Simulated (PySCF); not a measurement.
Molecule: SMILES CCO, C2H6O.

Structure with atom numbers: `[CH3:1][CH2:2][OH:3]`. Each H is labelled by its parent atom.

Spin–spin couplings on one PBE0-D3(BJ)/def2-SVP geometry, PySCF 2.14.0 with density-fitted response routines, gas phase, non-relativistic, equivalent pairs averaged; isotopes ¹³C, ¹H, ¹⁷O; basis pcJ-1.

Reference values (Hz): ¹J(C1,H(C1)) = 125.1 (measured; gas, zero-density limit; Jackowski, Chemistry 2025, 7, 16); ¹J(C1,C2) = 37.7 (measured; gas, zero-density limit; Jackowski, Chemistry 2025, 7, 16); ¹J(C2,H(C2)) = 140.1 (measured; gas, zero-density limit; Jackowski, Chemistry 2025, 7, 16); ¹J(O3,H(O3)) = -78.2 (measured; gas, zero-density limit; Jackowski, Chemistry 2025, 7, 16).

Q: How do the couplings (Hz) change with the functional? Times are CPU seconds on shared hosts with different chips, so compare them loosely.

A: 
| functional | functions | ¹J(C1,H(C1)) | ¹J(C1,C2) | ¹J(C2,H(C2)) | ¹J(O3,H(O3)) | mean abs. error | core-s |
| --- | --- | --- | --- | --- | --- | --- | --- |
| HF | 141 | 157.6 | 68.9 | 176.1 | -101.0 | 30.6 | 5.1 |
| LDA | 141 | 100.2 | 22.0 | 109.3 | -59.7 | 22.5 | 5.1 |
| PBE | 141 | 119.9 | 32.0 | 131.7 | -60.0 | 9.4 | 9 |
| KT2 | 141 | 125.5 | 23.0 | 138.8 | -57.8 | 9.2 | 9.6 |
| B3LYP | 141 | 131.5 | 39.0 | 144.3 | -70.5 | 4.9 | 9.1 |
| PBE0 | 141 | 123.7 | 37.4 | 136.7 | -67.5 | 4.0 | 9.8 |
| B97-2 | 141 | 118.4 | 36.8 | 130.8 | -68.3 | 6.7 | 9.8 |
| BHandHLYP | 141 | 141.1 | 48.2 | 155.7 | -81.8 | 11.4 | 9.3 |
| CAM-B3LYP | 141 | 128.9 | 39.1 | 141.9 | -71.6 | 3.4 | 13 |

Errors compare magnitudes, without vibrational corrections, and the largest couplings weigh most in the mean. Closest: CAM-B3LYP; furthest: HF.

Hardware for the timed runs behind this: one thread of Arm Neoverse V2 or Intel Xeon Platinum 8488C (where recorded). Some machines were shared with other jobs.
